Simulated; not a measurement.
Data sheet: Rb (DFT)

Rb:
```
CELL_PARAMETERS angstrom
     -2.78635     2.78635     2.78635
      2.78635    -2.78635     2.78635
      2.78635     2.78635    -2.78635
ATOMIC_POSITIONS crystal
  Rb 0.00000 0.00000 0.00000
```

Space group Im-3m (No. 229), bcc (W type); conventional cell a = b = c = 5.5727 Å, α = β = γ = 90.00°.

Method: DFT-PBEsol with PAW potentials. Structure relaxed to zero pressure with the same functional. Other levels are named where they apply.

### Cell and energy

```
Item                  Value
---------------  ----------
Volume per atom    86.53 Å³
Density          1.64 g/cm³
```

### Electronic structure

```
Quantity                                                                     Value
------------------------------------  --------------------------------------------
Electronic character                                             metallic (no gap)
Density of states at the Fermi level  0.90 states/eV per atom (mean over ±0.08 eV)
```

Measured values beside these (the calculation is for a static lattice, so differences also hold thermal and zero-point effects unless the basis says static lattice):

| quantity | measured | PBEsol | basis and source |
|---|---|---|---|
| a (Å) | 5.576 | 5.573 | static lattice; 0 K; as given in Gábor I. Csonka, John P. Perdew, Adrienn Ruzsinszky et al., Physical Review B (2009), arXiv:0903.4037 |

Symmetry was held in the PBEsol relaxation. Spin–orbit coupling is left out wherever it is not named.

Potentials: the later of the program's two PAW sets.
